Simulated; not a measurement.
# CHCl (triplet): single points with varied inputs, part 2 of 2

Gaussian basis; the settings change from run to run. Earlier steps stand in the parts before.

**7. SVWN5/def2-mTZVPP**

This run has charge +1, multiplicity 2, density fitting with cc-pVTZ-jkfit, high accuracy.

The input, in.yaml:

```yaml
crystal:
  periodic: [false, false, false]
  atoms:
    - {symbol: C, position_ang: [-0.219758, -0.345408, -0.155271]}
    - {symbol: Cl, position_ang: [1.182214, -0.023352, 0.645339]}
    - {symbol: H, position_ang: [-0.962456, 0.368761, -0.490068]}
basis:
  gaussian: {orbitals: def2-mTZVPP, fitting: {mean_field: cc-pVTZ-jkfit}}
total_charge: 1
magnetization: {spin_polarized: true, initial_magnetization: 1}
hamiltonian: {xc: {name: SVWN5}}
accuracy: high
output: {forces: true}
```

Command:

```
> dft run in.yaml --threads 2 --pin off --events-out ev --progress --plain --max-ram 20480MiB --backend cpu
```

The program printed:

```text
Functional definition: SVWN5
  name "SVWN5"
  cite "Dirac, Proc. Camb. Phil. Soc. 26, 376 (1930) doi:10.1017/S0305004100016108"
  cite "Slater, Phys. Rev. 81, 385 (1951) doi:10.1103/PhysRev.81.385"
  cite "Vosko, Wilk & Nusair, Can. J. Phys. 58, 1200 (1980) doi:10.1139/p80-159"
  exchange = slater_x
  correlation = vwn5_c
230 factors; integrals over basis functions are off by at most 2.0e-1 eV
mean field evaluation 1: about -13508.5674 eV, gradient 3.0e1 eV
mean field evaluation 2: about -13497.9949 eV, gradient 4.8e1 eV
mean field evaluation 4: about -13512.8943 eV, gradient 3.3e0 eV
mean field evaluation 8: about -13512.9501 eV, gradient 5.3e-2 eV
mean field evaluation 16: about -13512.9501 eV, gradient 8.8e-6 eV
mean field evaluation 32: about -13511.5376 eV, gradient 5.2e0 eV
mean field -13512.95011652 eV, -496.5917573756 hartree, gradient 2.9e-8 eV, S^2 0.755318; 3 other end points of the search recorded, 0 dependent functions left out
the calculation of the forces begins
reference -13512.95011873 eV, -496.5917574567 hartree; 12, 11 occupied and 39, 40 virtual orbitals, 230 factors
Total energy: -13512.95011873 eV, -496.5917574567 hartree
Atom 0 at    -0.219758    -0.345408    -0.155271 Å, force     3.536750    -0.034739     1.934163 eV/Å
Atom 1 at     1.182214    -0.023352     0.645339 Å, force    -2.751530    -0.662631    -1.574374 eV/Å
Atom 2 at    -0.962456     0.368761    -0.490068 Å, force    -0.785220     0.697370    -0.359789 eV/Å
Dipole moment:    -0.400385     0.132002    -0.206031 e Å
```

Wall time 0.7 s (2 threads of AMD EPYC 7R13, shared host).

Largest force 4.031 eV/Å, ⟨S²⟩ 0.755.

**8. B2PLYP/aug-cc-pVTZ**

The input, in.yaml:

```yaml
crystal:
  periodic: [false, false, false]
  atoms:
    - {symbol: C, position_ang: [-0.219758, -0.345408, -0.155271]}
    - {symbol: Cl, position_ang: [1.182214, -0.023352, 0.645339]}
    - {symbol: H, position_ang: [-0.962456, 0.368761, -0.490068]}
basis:
  gaussian: {orbitals: aug-cc-pVTZ}
magnetization: {spin_polarized: true, initial_magnetization: 2}
hamiltonian: {xc: {name: B2PLYP}}
output: {forces: true}
```

Launched as before.

The program printed:

```text
Functional definition: B2PLYP
  name "B2PLYP"
  cite "Grimme, J. Chem. Phys. 124, 034108 (2006) doi:10.1063/1.2148954"
  cite "Becke, Phys. Rev. A 38, 3098 (1988) doi:10.1103/PhysRevA.38.3098"
  cite "Lee, Yang & Parr, Phys. Rev. B 37, 785 (1988) doi:10.1103/PhysRevB.37.785"
  parameter a = 0.53
  parameter c = 0.27
  exchange = (1 - a)*b88_x + a*exact_x
  correlation = (1 - c)*lyp_c + c*(mp2_os + mp2_ss)
690 factors; integrals over basis functions are off by at most 1.0e-3 eV
mean field evaluation 1: about -13563.2697 eV, gradient 1.9e1 eV
mean field evaluation 2: about -13563.3372 eV, gradient 1.9e1 eV
mean field evaluation 4: about -13565.6266 eV, gradient 2.2e0 eV
mean field evaluation 8: about -13565.7225 eV, gradient 3.1e-1 eV
mean field evaluation 16: about -13565.7250 eV, gradient 7.5e-4 eV
mean field -13565.72500230 eV, -498.5311986558 hartree, gradient 5.2e-6 eV, S^2 2.012364; 0 other end points of the search recorded, 0 dependent functions left out
6 core orbitals not correlated: weight in the atoms' cores, before any rotation towards them, 1.000 or more for the frozen orbitals, at most 0.000 for the correlated occupied ones
reference -13565.72514463 eV, -498.5312038863 hartree; 7, 5 occupied and 106, 108 virtual orbitals, 690 factors
second order -10.26095819 eV of doubles, -0.00000000 eV of singles
the calculation of the forces begins
Total energy: -13568.49560334 eV, -498.6330163660 hartree
Atom 0 at    -0.219758    -0.345408    -0.155271 Å, force    -0.459714    -0.036797    -0.255577 eV/Å
Atom 1 at     1.182214    -0.023352     0.645339 Å, force     0.368513     0.098449     0.211836 eV/Å
Atom 2 at    -0.962456     0.368761    -0.490068 Å, force     0.091201    -0.061652     0.043742 eV/Å
Dipole moment:    -0.076657     0.131200    -0.028752 e Å
```

Run time: 4.3 s. Hardware: 2 threads of AMD EPYC 7R13, shared host; peak memory 0.38 GiB.

Largest force 0.527 eV/Å, dipole 0.74 D, ⟨S²⟩ 2.012.

**9. B97M-V/aug-cc-pVDZ**

Options: charge -1, multiplicity 2, finite nuclei, a point charge of 0.50 e beside it.

The input, in.yaml:

```yaml
crystal:
  periodic: [false, false, false]
  atoms:
    - {symbol: C, position_ang: [-0.219758, -0.345408, -0.155271]}
    - {symbol: Cl, position_ang: [1.182214, -0.023352, 0.645339]}
    - {symbol: H, position_ang: [-0.962456, 0.368761, -0.490068]}
basis:
  gaussian: {orbitals: aug-cc-pVDZ, nuclear_model: gaussian, point_charges: [{charge: 0.50, position_ang: [5.161, 0.525, 0.615]}]}
total_charge: -1
magnetization: {spin_polarized: true, initial_magnetization: 1}
hamiltonian: {xc: {name: B97M-V}}
```

Launched as before.

The program printed:

```text
Functional definition: B97M-V
  name "B97M-V"
  cite "Mardirossian & Head-Gordon, J. Chem. Phys. 142, 074111 (2015) doi:10.1063/1.4907719"
  cite "Becke, J. Chem. Phys. 107, 8554 (1997) doi:10.1063/1.475007"
  cite "Vydrov & Van Voorhis, J. Chem. Phys. 133, 244103 (2010) doi:10.1063/1.3521275"
  # Of w^i u^j: cxij and so on, Table III.
  parameter cx00 = 1.000
  parameter cx01 = 1.308
  parameter cx02 = 1.901
  parameter cx10 = 0.416
  parameter cx11 = 3.070
  parameter css00 = 1.000
  parameter css02 = -1.855
  parameter css10 = -5.668
  parameter css32 = -20.497
  parameter css42 = -20.364
  parameter cos00 = 1.000
  parameter cos01 = 1.573
  parameter cos03 = -6.298
  parameter cos10 = 2.535
  parameter cos32 = -6.427
  parameter b = 6.0
  parameter c = 0.01
  gx(w, u) = cx00 + cx01*u + cx02*u^2 + (cx10 + cx11*u)*w
  gss(w, u) = css00 + css02*u^2 + css10*w + (css32*w^3 + css42*w^4)*u^2
  gos(w, u) = cos00 + cos01*u + cos03*u^3 + cos10*w + cos32*w^3*u^2
  exchange = spin_sum(e_x_unif_s*gx(b97_w, b97_u_x))
  correlation = spin_sum(e_c_pw_mod_same_spin*gss(b97_w, b97_u_same))
      + integral(e_c_pw_mod_opposite_spin*gos(b97_w_opposite, b97_u_opposite)) + vv10(b, c)
619 factors; their error is unknown
mean field evaluation 1: about -13565.0857 eV, gradient 3.2e1 eV
mean field evaluation 2: about -13519.8467 eV, gradient 6.4e1 eV
mean field evaluation 4: about -13570.7249 eV, gradient 7.6e0 eV
mean field evaluation 8: about -13571.2578 eV, gradient 1.2e-1 eV
mean field evaluation 16: about -13571.2435 eV, gradient 1.3e-3 eV
mean field evaluation 32: about -13569.6863 eV, gradient 6.0e0 eV
mean field evaluation 64: about -13570.7808 eV, gradient 2.1e0 eV
mean field -13571.24349537 eV, -498.7339995355 hartree, gradient 2.6e-5 eV, S^2 0.767155; 8 other end points of the search recorded, 0 dependent functions left out
reference -13571.24354368 eV, -498.7340013111 hartree; 13, 12 occupied and 46, 47 virtual orbitals, 619 factors
Total energy: -13571.24354368 eV, -498.7340013111 hartree
```

Wall time 4 s (2 threads of AMD EPYC 7R13, shared host).

⟨S²⟩ 0.767.

**10. PBEsol/cc-pVTZ-DK**

Options: charge -1, multiplicity 2, D3(BJ) with three-body dispersion, the search for lower states set to off.

The input, in.yaml:

```yaml
crystal:
  periodic: [false, false, false]
  atoms:
    - {symbol: C, position_ang: [-0.219758, -0.345408, -0.155271]}
    - {symbol: Cl, position_ang: [1.182214, -0.023352, 0.645339]}
    - {symbol: H, position_ang: [-0.962456, 0.368761, -0.490068]}
basis:
  gaussian: {orbitals: cc-pVTZ-DK}
total_charge: -1
magnetization: {spin_polarized: true, initial_magnetization: 1}
hamiltonian: {xc: {name: PBEsol}, dispersion: d3bjatm}
scf: {lower_state_search: off}
output: {forces: true}
```

The command is unchanged.

The program printed:

```text
Functional definition: PBEsol
  name "PBEsol"
  cite "Perdew et al., Phys. Rev. Lett. 100, 136406 (2008) doi:10.1103/PhysRevLett.100.136406"
  cite "Perdew, Burke & Ernzerhof, Phys. Rev. Lett. 77, 3865 (1996) doi:10.1103/PhysRevLett.77.3865"
  parent pbesol
  exchange = pbesol_x
  correlation = pbesol_c
these checks for a lower state are left out or cut short: stability, starts, cluster_reference, orbital_swaps, neighbouring_geometries, increment
503 factors; their error is unknown
mean field evaluation 1: about -13574.1576 eV, gradient 3.9e1 eV
mean field evaluation 2: about -13544.0758 eV, gradient 7.8e1 eV
mean field evaluation 4: about -13581.9297 eV, gradient 6.9e0 eV
mean field evaluation 8: about -13582.1554 eV, gradient 1.2e-1 eV
mean field evaluation 16: about -13582.1554 eV, gradient 1.7e-4 eV
mean field -13582.15543889 eV, -499.1350060637 hartree, gradient 5.7e-6 eV, S^2 0.752961; 0 other end points of the search recorded, 0 dependent functions left out
the calculation of the forces begins
reference -13582.15546207 eV, -499.1350069155 hartree; 13, 12 occupied and 65, 66 virtual orbitals, 503 factors
Total energy: -13582.16681920 eV, -499.1354242821 hartree
Relativity: scalar
Atom 0 at    -0.219758    -0.345408    -0.155271 Å, force    -2.618396    -3.810953    -1.819291 eV/Å
Atom 1 at     1.182214    -0.023352     0.645339 Å, force     2.482730     1.737729     1.535650 eV/Å
Atom 2 at    -0.962456     0.368761    -0.490068 Å, force     0.135666     2.073225     0.283642 eV/Å
Dipole moment:     0.562346     0.405630     0.349044 e Å
Checks for a lower state left out: stability, starts, cluster_reference, orbital_swaps, neighbouring_geometries, increment
```

Run time: 0.55 s. Hardware: 2 threads of AMD EPYC 7R13, shared host.

Largest force 4.969 eV/Å, ⟨S²⟩ 0.753.

**11. The runs in one table**

| level | charge | multiplicity | geometry | functions | energy (eV) | time |
| --- | --- | --- | --- | --- | --- | --- |
| HSE06/x2c-TZVPPall | 0 | 3 | scaled | 87 | -13605.762 | 1.1 s |
| B2GP-PLYP/def2-TZVP | 0 | 3 | shaken | 74 | -13566.590 | 1 s |
| r2SCAN0/def2-mTZVPP | 0 | 3 | shaken | 51 | -13570.673 | 1.3 s |
| CCSD(T)/def2-TZVP | 0 | 3 | relaxed | 74 | -13560.168 | 6 s |
| LC-wPBE/def2-mTZVP | 0 | 3 | relaxed | 44 | -13602.727 | 0.6 s |
| SVWN5/def2-mTZVPP | 1 | 2 | relaxed | 51 | -13512.950 | 0.7 s |
| B2PLYP/aug-cc-pVTZ | 0 | 3 | relaxed | 119 | -13568.496 | 4.3 s |
| B97M-V/aug-cc-pVDZ | -1 | 2 | relaxed, point charge | 59 | -13571.244 | 4 s |
| PBEsol/cc-pVTZ-DK | -1 | 2 | relaxed | 78 | -13582.167 | 0.55 s |

**12. What came out**

This closing draws on all 2 parts.

| quantity | value |
| --- | --- |
| runs | 9 |
| quickest | PBEsol/cc-pVTZ-DK, 0.55 s |
| slowest | CCSD(T)/def2-TZVP, 6 s |
| spread of total energies, same state and geometry | 42.6 eV |
| dipole, same state and geometry | 0.74 to 0.93 D |

What this shows: CCSD(T)/def2-TZVP took 11 times as long as PBEsol/cc-pVTZ-DK. The jobs differ in tasks and options as well as level. The totals spread over 43 eV; they can't be compared across methods or bases. Some of these runs are scalar-relativistic and others not, which shifts the totals of all-electron atoms past neon by eV; core potentials, where a basis has them, take the core out of the total altogether. At the PBE0-D4/def2-TZVP geometry and in the same state, runs without warnings or point charges leave forces up to 0.58 eV/Å (LC-wPBE/def2-mTZVP), against 5.6 eV/Å where the atoms were moved.
